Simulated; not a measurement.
We consider hcp Tl, described by PBE (PAW).

Run with plane-wave cutoff 520 eV, 18×18×10 k mesh (along the axes of the cell as run), Fermi–Dirac smearing 0.05 eV, scalar-relativistic PAW data made under PBE.

Shape and atoms are relaxed at each volume.

Pressure at four volumes; x = ln(V/31.418 Å³). One pressure is withheld.

```tsv
V (Å³/atom)	x	P (GPa)
30.162	-0.0408	?
30.790	-0.0202	0.574
31.418	0.0000	0.012
32.675	0.0392	-0.913
```

Task: Pass a parabola P(x) through the three rows shown, estimate the bulk modulus and its pressure derivative near zero pressure, and predict the withheld pressure.

Result: Slopes between the rows: (0.012 − (0.574))/(0.0000 − (-0.0202)) = -27.82 and (-0.913 − (0.012))/(0.0392 − (0.0000)) = -23.60 GPa. Their difference over the span 0.0594 is c = 4.22/0.0594 = 71.0 GPa, so P(x) = 0.574 + (-27.82)(x − (-0.0202)) + 71.0 (x − (-0.0202))(x − (0.0000)). At the middle row B = −dP/dx = −[-27.82 + 71.0 × 0.0202] = 26.4 GPa, and B′ = dB/dP = 2c/B = 5.4. At x = -0.0408 the parabola gives 1.207 GPa; the run gives 1.212 GPa. The Birch–Murnaghan fit to the energies at all volumes has B0 = 26.2 GPa and B′ = 5.5.

Measured, for comparison: bulk modulus 37.4 GPa (copied from a table, unchecked, extrapolated to 0 K and zero-point effects removed; as tabulated in Lejaeghere et al. (2013), arXiv:1204.2733). Computed less measured: bulk modulus not scored (unchecked).

Note: PBE underbinds hcp Tl, so its cell is clearly larger than the measured one, and a low bulk modulus goes with that.

Spin–orbit coupling is not included; it can shift volumes and moduli of such heavy elements.
